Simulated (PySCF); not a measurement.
**U-r2SCAN/aug-cc-pVTZ run of OH (SMILES [OH])**

What is the vertical electron affinity of OH at U-r2SCAN/aug-cc-pVTZ? The job is set up through a Python script.

Program for the calculation: PySCF 2.14.0.

2 further runs of the same task are left out: 2 set aside as unsound or not needed. Runs told in other sessions of the task aren't counted.

### 1 Starting point

OH: 2 atoms, total charge 0, spin state doublet. As SMILES, `[OH]`. The coordinates come from a GFN2-xTB relaxation.

Bond lengths: O1–H2 0.963 Å.

### 2 The energy at U-r2SCAN/aug-cc-pVTZ

File input.py:

```python
from pyscf import gto, dft

molecule = gto.Mole()
molecule.atom = [
    ('O', (0.411770, -0.131830, 0.212430)),
    ('H', (-0.411770, 0.131830, -0.212430)),
]
molecule.spin = 1
molecule.max_memory = 1860
molecule.verbose = 3
molecule.basis = 'aug-cc-pvtz'
molecule.build()

mf = dft.UKS(molecule)
mf.xc = 'r2scan'
mf.conv_tol = 1e-10
mf.grids.level = 5
mf.kernel()
if not mf.converged:
    mf = mf.newton().run(mf.mo_coeff, mf.mo_occ)

energy = mf.e_tot
print('E(%s) = %.9f' % ('R2SCAN', energy))
```

Command:

```sh
$ OMP_NUM_THREADS=1 python input.py
```

The program printed:

```text
converged SCF energy = -75.7292827208919  <S^2> = 0.753942  2S+1 = 2.0039381
E(R2SCAN) = -75.729282721
```

Run time: 11 s. Hardware: 1 thread of Arm Neoverse V1, shared host; peak memory 0.36 GiB.

### 3 The singlet anion at the same level

File input.py:

```python
from pyscf import gto, dft

system = gto.M(
    atom='O 0.411770 -0.131830 0.212430; H -0.411770 0.131830 -0.212430',
    basis='aug-cc-pvtz',
    charge=-1,
    max_memory=1860,
    verbose=4,
)

ks = dft.RKS(system)
ks.xc = 'r2scan'
ks.grids.level = 5
ks.conv_tol = 1e-10
ks.kernel()
if not ks.converged:
    ks = ks.newton().run(ks.mo_coeff, ks.mo_occ)

e_final = ks.e_tot
print('Final energy', e_final)
```

Command:

```sh
$ OMP_NUM_THREADS=1 python input.py
```

The program printed:

```text
PySCF version 2.14.0

[INPUT] num. atoms = 2
[INPUT] num. electrons = 10
[INPUT] charge = -1
[INPUT] spin (= nelec alpha-beta = 2S) = 0
[INPUT] symmetry False subgroup None
[INPUT] Mole.unit = angstrom
[INPUT] Symbol           X                Y                Z      unit          X                Y                Z       unit  Magmom
[INPUT]  1 O      0.411770000000  -0.131830000000   0.212430000000 AA    0.778132526312  -0.249122595001   0.401434520641 Bohr   0.0
[INPUT]  2 H     -0.411770000000   0.131830000000  -0.212430000000 AA   -0.778132526312   0.249122595001  -0.401434520641 Bohr   0.0

nuclear repulsion = 4.39400761915188
number of shells = 22
number of NR pGTOs = 83
number of NR cGTOs = 69
basis = aug-cc-pvtz
ecp = {}

******** <class 'pyscf.dft.rks.RKS'> ********
method = RKS
initial guess = minao
damping factor = 0
level_shift factor = 0
DIIS = <class 'pyscf.scf.diis.CDIIS'>
diis_start_cycle = 1
diis_space = 8
diis_damp = 0
SCF conv_tol = 1e-10
SCF conv_tol_grad = None
SCF max_cycles = 50
direct_scf = True
direct_scf_tol = 1e-13
XC library pyscf.dft.libxc version 7.0.0
    S. Lehtola, C. Steigemann, M. J.T. Oliveira, and M. A.L. Marques.,  SoftwareX 7, 1–5 (2018)
XC functionals = r2scan
    J. W. Furness, A. D. Kaplan, J. Ning, J. P. Perdew, and J. Sun.,  J. Phys. Chem. Lett. 11, 8208-8215 (2020)
    J. W. Furness, A. D. Kaplan, J. Ning, J. P. Perdew, and J. Sun.,  J. Phys. Chem. Lett. 11, 9248-9248 (2020)
    J. W. Furness, A. D. Kaplan, J. Ning, J. P. Perdew, and J. Sun.,  J. Phys. Chem. Lett. 11, 8208-8215 (2020)
    J. W. Furness, A. D. Kaplan, J. Ning, J. P. Perdew, and J. Sun.,  J. Phys. Chem. Lett. 11, 9248-9248 (2020)
radial grids:
    Treutler-Ahlrichs [JCP 102, 346 (1995); DOI:10.1063/1.469408] (M4) radial grids

becke partition: Becke, JCP 88, 2547 (1988); DOI:10.1063/1.454033
pruning grids: <function nwchem_prune>
grids dens level: 5
symmetrized grids: False
atomic radii adjust function: <function treutler_atomic_radii_adjust>
small_rho_cutoff = 0
Set gradient conv threshold to 1e-05
Initial guess from minao.
tot grids = 66520
init E= -75.6479422949686
  HOMO = -0.379993649300526  LUMO = -0.00324487294191833  gap/eV = 10.25186
cycle= 1 E= -75.5267431705892  delta_E= 0.121  |g|=  1.1  |ddm|= 0.707

WARN: HOMO 0.298341619963191 == LUMO 0.298341664755583

cycle= 2 E= -71.4419427937585  delta_E= 4.08  |g|= 3.09  |ddm|=   56
  HOMO = -0.0607683092170614  LUMO = 0.131094260418717  gap/eV = 5.22085
cycle= 3 E= -75.7439564543331  delta_E= -4.3  |g|= 0.381  |ddm|= 55.9
  HOMO = 0.0848397634390102  LUMO = 0.154044372474811  gap/eV = 1.88315
cycle= 4 E= -75.7886122292831  delta_E= -0.0447  |g|= 0.0649  |ddm|= 0.361
  HOMO = 0.0793830371494426  LUMO = 0.15193438586587  gap/eV = 1.97422
cycle= 5 E= -75.7892798749638  delta_E= -0.000668  |g|= 0.0299  |ddm|= 0.0517
  HOMO = 0.0766612424083282  LUMO = 0.151607138493143  gap/eV = 2.03938
cycle= 6 E= -75.7894474285517  delta_E= -0.000168  |g|= 0.00967  |ddm|= 0.0142
  HOMO = 0.0749375013596111  LUMO = 0.151146038287438  gap/eV = 2.07374
cycle= 7 E= -75.7894636100616  delta_E= -1.62e-05  |g|= 0.00311  |ddm|= 0.00349
  HOMO = 0.0743751005650141  LUMO = 0.151018670985566  gap/eV = 2.08558
cycle= 8 E= -75.7894654798429  delta_E= -1.87e-06  |g|= 9.93e-05  |ddm|= 0.00146
  HOMO = 0.0743615866613741  LUMO = 0.151017025174092  gap/eV = 2.08590
cycle= 9 E= -75.7894654818478  delta_E= -2e-09  |g|= 2.77e-05  |ddm|= 0.000174
  HOMO = 0.0743678217522335  LUMO = 0.151018874221409  gap/eV = 2.08578
cycle= 10 E= -75.7894654820038  delta_E= -1.56e-10  |g|= 2.87e-06  |ddm|= 1.46e-05
  HOMO = 0.0743685023507894  LUMO = 0.151019057067137  gap/eV = 2.08577
cycle= 11 E= -75.7894654820059  delta_E= -2.12e-12  |g|= 1.09e-07  |ddm|= 1.87e-06
  HOMO = 0.0743684564048403  LUMO = 0.151019053558127  gap/eV = 2.08577
Extra cycle  E= -75.7894654820057  delta_E= 2.13e-13  |g|= 2.78e-07  |ddm|= 2.54e-07
converged SCF energy = -75.7894654820057
Final energy -75.78946548200572
```

It took 6.6 s on 1 thread of Arm Neoverse V1, shared host; peak memory 0.34 GiB.

### 4 Outcome

Level: U-r2SCAN/aug-cc-pVTZ.

```
                                                            quantity         value
                                            doublet OH: total energy  -75.72928 Eh
                                           doublet OH: dipole moment        1.63 D
                      doublet OH: HOMO energy (highest over α and β)      -7.75 eV
                       doublet OH: LUMO energy (lowest over α and β)      -5.41 eV
                                                    doublet OH: ⟨S²⟩         0.754
                                         singlet anion: total energy  -75.78947 Eh
                                          singlet anion: HOMO energy       2.02 eV
                                          singlet anion: LUMO energy       4.11 eV
singlet anion: HOMO–LUMO gap (to an unbound level, set by the basis)       2.09 eV
                   vertical electron affinity (to the singlet anion)      1.638 eV
```

What this shows: At fixed nuclei the extra electron is bound by 1.64 eV (38 kcal/mol). The HOMO (singlet anion) lies at positive energy, 2.02 eV, from the functional's self-interaction, a short basis or an electron that isn't bound; only total energies against the neutral tell.
